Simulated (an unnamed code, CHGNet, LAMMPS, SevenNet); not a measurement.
## How well does each level of theory give the surface energy (computed: mean of the (100), (110) and (111) faces) of bcc Nb?

Reference value: 2.7 J/m² (measured, temperature not stated, polycrystal, from liquid surface tension, average; as tabulated in doi:10.1021/acs.jctc.3c00612).

```tsv
level (code)	value (J/m²)
MEAM library.meam-Nb (LAMMPS)	1.82
Morse jacobson2022 (LAMMPS)	6.52
CHGNet-r²SCAN	1.71
SevenNet-0	2.59
LDA (unnamed code)	[?]
PBE (unnamed code)	[?]
PBEsol (unnamed code)	[?]
r²SCAN (unnamed code)	2.39
HSE06 (unnamed code)	2.35
```

Problem. Some entries are withheld; supply them.

Solution. 
- LDA (unnamed code), value (J/m²): 2.62
- PBE (unnamed code), value (J/m²): 2.25
- PBEsol (unnamed code), value (J/m²): 2.52

Differences against the reference: MEAM library.meam-Nb -33 %, Morse jacobson2022 +141 %, CHGNet-r²SCAN -37 %, SevenNet-0 -4.1 %, LDA -3.0 %, PBE -16.7 %, PBEsol -6.7 %, r²SCAN -11.5 %, HSE06 -13.0 %.

Leaving aside Morse jacobson2022 (doubt noted below): Once the reference is moved by up to 10.0 % (a margin picked here for doubts on the reference and the settings, and for temperature and zero-point motion) and values within 1.7 % count as equal, the nearest can be LDA (-3.0 %), SevenNet-0 (-4.1 %), PBEsol (-6.7 %), r²SCAN (-11.5 %) or HSE06 (-13.0 %). Farthest off among them: CHGNet-r²SCAN (-37 %).

Computed faces are unreconstructed. Morse jacobson2022: pair potentials favour close packing, so symmetry can be all that holds this lattice. HSE06: exact exchange on metals is sensitive to the k mesh and can open a false gap. Values are at the level's own equilibrium cell; HSE06 at the r²SCAN cell. The unnamed code's density-functional and Hartree–Fock values are scalar-relativistic unless marked +SOC, with PAW data made under PBE.

Empirical potentials (MEAM library.meam-Nb, Morse jacobson2022) are fitted to chosen data: where that held the value shown, agreement is built in, and what lay outside the fit can be far off. Machine-learned potentials (CHGNet-r²SCAN, SevenNet-0) are trained on DFT data for bulk crystals, so surfaces test them outside that data, even where the bulk solid is in it.

Differences are worked out from the printed values.
